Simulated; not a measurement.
# Property card for MnBr₂

MnBr2:
```xyz
3
Lattice="3.8692 0.0000 0.0000 -1.9346 3.3508 0.0000 0.0000 0.0000 6.5214" Properties=species:S:1:pos:R:3 pbc="T T T"
Mn     0.0000     0.0000     0.0000
Br     0.0000     2.2339     1.5081
Br     1.9346     1.1169     5.0133
```
The run is spin-polarised; directions of the spins, atom by atom: ↑ 0 0.

Space group P-3m1 (No. 164), CdI2 type; conventional cell a = b = 3.869 Å, c = 6.521 Å, α = β = 90.00°, γ = 120.00°.

Method: DFT-r²SCAN with PAW potentials. Geometry: relaxed at this level of theory. Other levels are named where they apply.

### Cell and energy

```
Quantity                                                      Result
-----------------------------------------------------  -------------
Volume per atom                                             28.18 Å³
Density                                                   4.22 g/cm³
Formation energy from the elements (no fitted shifts)  -1.24 eV/atom
```

### Electronic structure

```
Property                                                        Value
----------------------------------------  ---------------------------
Band gap                                           2.63 eV (indirect)
Valence-band maximum                                             at A
Conduction-band minimum                   at M (3 equivalent valleys)
Smallest direct gap on the standard path                      2.74 eV
```

### Magnetism

```
Item                       Value
--------------  ----------------
Magnetic order     ferromagnetic
Net moment      1.67 μB per atom
```

Measured values beside these (the calculation is for a static lattice, so differences also hold thermal and zero-point effects unless the basis says static lattice):

| quantity | measured | r²SCAN | basis and source |
|---|---|---|---|
| ΔH_f (eV/atom) | -1.33 | -1.24 | room temperature; 298 K; as given in Amanda Wang, Ryan Kingsbury, Matthew McDermott et al., Scientific Reports (2021), doi:10.1038/s41598-021-94550-5 |

The first step of the workflow began from a Materials Project structure, measured or hypothetical; the Crystallography Open Database files this formula in space group No. 164, but the cells were not matched. Whether it is the stable phase at ambient conditions was not checked. Symmetry was held in the r²SCAN relaxation; whether a distortion lowers the energy is not shown. The final state is ferromagnetic, chosen from 5 collinear starts compared on coarse meshes (ties went to the first, and starts can fall back to one state), not a proven ground state. Other orbital occupations within this spin state were not tried. No Hubbard U is applied. A crystal of weakly bound layers computed without a dispersion correction: the cell and the soft elastic constants depend strongly on that. The references are the lowest solids computed at this level, not always the standard phases. The manganese reference at this level is a Cmcm phase, not α-Mn. Scalar-relativistic: spin–orbit coupling is off unless named, which matters more the heavier the elements.

Potentials: the later of the program's two PAW sets.
